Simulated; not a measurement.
2H MoSe2, treated with r²SCAN-D4 (PAW).

Settings: plane-wave cutoff 500 eV, 12×12×4 k mesh (along the axes of the cell as run), gaussian smearing 0.02 eV, scalar-relativistic PAW data made under PBE.

Computed at the level's own relaxed cell.

Q: Predict the volume per atom, lattice constant a and lattice parameter c.

A: 
* **volume per atom**: 20.79 Å³/atom
* **lattice constant a**: 3.308 Å
* **lattice parameter c**: 13.166 Å

Measured, for comparison: lattice constant a 3.289 Å, lattice parameter c 12.927 Å (300 K, not corrected to a static lattice; as tabulated in arXiv:1605.07067). Computed (rounded) less measured: lattice constant a +0.6 %, lattice parameter c +1.8 %.

The computed numbers hold no vibrational or temperature effects.
